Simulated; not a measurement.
A calculation on 1T (CdI2-type) HfSe2 returned lattice constant a 3.773 Å, lattice parameter c 7.023 Å.

For reference: lattice constant a 3.748 Å (measured, temperature not stated, no zero-point or thermal correction; as tabulated in Björkman (2014), arXiv:1406.2436); lattice parameter c 6.153 Å (measured, temperature not stated, zero-point anharmonic expansion removed (computed with revB86b-DF2); no thermal correction; as tabulated in Björkman (2014), arXiv:1406.2436).

Q: Which level of theory produced these numbers?
A. PBE0
B. PBEsol+SOC
C. r²SCAN
D. PBE

A: D, PBE

The others give: PBEsol+SOC 3.701 Å, 6.202 Å; PBE0 3.770 Å, 6.830 Å; r²SCAN 3.773 Å, 6.459 Å.

Unless a cell is named, each level is at its own relaxed cell (PBE 28.86, PBE0 28.02, PBEsol+SOC 24.53, r²SCAN 26.54 Å³/atom).

Caveats: for a layered or molecular solid the relaxed cell lies over 5 % above the published volume, where the minimum can be shallow (r²SCAN, PBE0, PBE); the cell comes from a level without a dispersion term, which matters for the spacing of layers, chains or molecules (PBEsol+SOC, PBE0, r²SCAN, PBE). The program's density-functional and Hartree–Fock values are scalar-relativistic unless marked +SOC, with PAW data made under PBE.
